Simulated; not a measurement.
# B₂PH (triplet): inputs that go wrong at a displaced geometry (v2)

3 inputs are run for B₂PH (triplet) as typed; the log has to tell whether the result can be used and what must change.

Program: an electronic-structure code, Gaussian basis. Level of theory: the settings change from run to run. These are calculated values, not measurements.

19 further runs of the same task are left out: 1 for a known fault of the program, 6 that didn't finish, 12 set aside as unsound or not needed. Runs told in other sessions of the task aren't counted.

## (1) The geometry

The geometry is a PBE0/def2-TZVP stationary point (not a proven minimum) with its atoms shifted at random (size 0.100 Å).

4 atoms, charge 0, spin multiplicity 3.

Atoms are counted from 1 here; the program's logs count them from 0.

Bond lengths: B1–B2 1.549 Å, B1–H4 1.201 Å, B2–P3 1.773 Å. Angles: B2–B1–H4 172.8°, B1–B2–P3 171.3°.

## (2) Attempt 1

Input file in.yaml:

```yaml
crystal:
  periodic: [false, false, false]
  atoms:
    - {symbol: B, position_ang: [0.064568, 0.023749, 0.913066]}
    - {symbol: B, position_ang: [-0.100306, 0.032123, -0.626740]}
    - {symbol: P, position_ang: [-0.023685, -0.000301, -2.397820]}
    - {symbol: H, position_ang: [0.059423, -0.055571, 2.111494]}
basis:
  gaussian: {orbitals: STO-3G}
magnetization: {spin_polarized: false, initial_magnetization: 2}
hamiltonian: {pseudopotentials: {relativity: none}}
correlation: {method: sc_nevpt2, electrons: valence, active_space: {window: {electrons: 4, orbitals: 3}, states: [{multiplicity: 3, weights: [0.5, 0.5, 0.5, 0.5]}]}}
output: {forces: true}
```

Command:

```
> dft run in.yaml --threads 1 --pin off --events-out ev --progress --plain --max-ram 2393MiB
```

The program printed:

```text
Functional definition: HF
  name "HF"
  cite "Fock, Z. Phys. 61, 126 (1930) doi:10.1007/BF01340294"
  parent pbe
  exchange = exact_x
  correlation = 0
337 factors; integrals over basis functions are off by at most 4.4e-8 eV
mean field evaluation 1: about -10502.4683 eV, gradient 1.5e1 eV
mean field evaluation 2: about -10502.4735 eV, gradient 1.5e1 eV
mean field evaluation 4: about -10503.7880 eV, gradient 3.9e0 eV
mean field evaluation 8: about -10504.0569 eV, gradient 9.5e-1 eV
mean field evaluation 16: about -10504.5152 eV, gradient 5.3e-2 eV
mean field evaluation 32: about -10504.5100 eV, gradient 6.8e-1 eV
mean field evaluation 64: about -10503.9971 eV, gradient 4.0e-2 eV
mean field evaluation 96: about -10503.8347 eV, gradient 9.6e0 eV
mean field -10504.51537466 eV, -386.0338198024 hartree, gradient 5.3e-8 eV, S^2 2.000000; 9 other end points of the search recorded, 0 dependent functions left out
reference -10504.51537466 eV, -386.0338198024 hartree; 14, 12 occupied and 6, 8 virtual orbitals, 337 factors
Error: 4 states are sought, and the space of determinants holds 3 states of this symmetry and spin
```

It took 0.36 s on 1 thread of INTEL XEON PLATINUM 8581C at 2.30GHz, shared host.

**Diagnosis.** The run stopped with an error. It says: «4 states are sought, and the space of determinants holds 3 states of this symmetry and spin». Cure: ask for fewer states or enlarge the space.

## (3) Attempt 2

Input file in.yaml:

```yaml
crystal:
  periodic: [false, false, false]
  atoms:
    - {symbol: B, position_ang: [0.064568, 0.023749, 0.913066]}
    - {symbol: B, position_ang: [-0.100306, 0.032123, -0.626740]}
    - {symbol: P, position_ang: [-0.023685, -0.000301, -2.397820]}
    - {symbol: H, position_ang: [0.059423, -0.055571, 2.111494]}
basis:
  gaussian: {orbitals: cc-pVDZ}
magnetization: {spin_polarized: false, initial_magnetization: 2}
correlation: {method: sc_nevpt2, electrons: all, active_space: {window: {electrons: 4, orbitals: 4}, places: [1, 2]}}
```

Launched as before.

The program printed:

```text
Error: invalid value for `correlation.active_space`: name one of window, places and ras
```

Run time: 0.03 s. Hardware: 1 thread of INTEL XEON PLATINUM 8581C at 2.30GHz, shared host.

**Diagnosis.** The run was refused. The active space is defined twice. Cure: keep one definition.

## (4) Attempt 3

Input file in.yaml:

```yaml
crystal:
  periodic: [false, false, false]
  atoms:
    - {symbol: B, position_ang: [0.064568, 0.023749, 0.913066]}
    - {symbol: B, position_ang: [-0.100306, 0.032123, -0.626740]}
    - {symbol: P, position_ang: [-0.023685, -0.000301, -2.397820]}
    - {symbol: H, position_ang: [0.059423, -0.055571, 2.111494]}
basis:
  gaussian: {orbitals: cc-pVDZ}
magnetization: {spin_polarized: false, initial_magnetization: 2}
hamiltonian: {xc: {name: B3LYP}}
correlation: {method: sc_nevpt2, electrons: outside_noble_gas, diis_vectors: 2}
scf: {omitted_lower_state_checks: [cluster_reference]}
output: {forces: true}
```

Same command.

The program printed:

```text
Error: "diis_vectors" apply only to coupled cluster; leave them out
```

It took 0.03 s on 1 thread of INTEL XEON PLATINUM 8581C at 2.30GHz, shared host.

Diagnosis: The run was refused. It says: «"diis_vectors" apply only to coupled cluster».

## (5) Summary

| attempt | level | ended | cause | time |
| --- | --- | --- | --- | --- |
| 1 | NEVPT2(4,3)/STO-3G | stopped by an error | 4 states are sought, and the space of determinants holds 3 states of this symmetry and spin | 0.36 s |
| 2 | NEVPT2(4,4)/cc-pVDZ | refused | the active space is defined twice | 0.03 s |
| 3 | 'sc_nevpt2'/cc-pVDZ | refused | "diis_vectors" apply only to coupled cluster | 0.03 s |

1 stopped by an error, 2 refused.

Hardware used for the timed run behind this: one thread of Intel Xeon Platinum 8581C. The machine was shared with other jobs. The program was a development build.
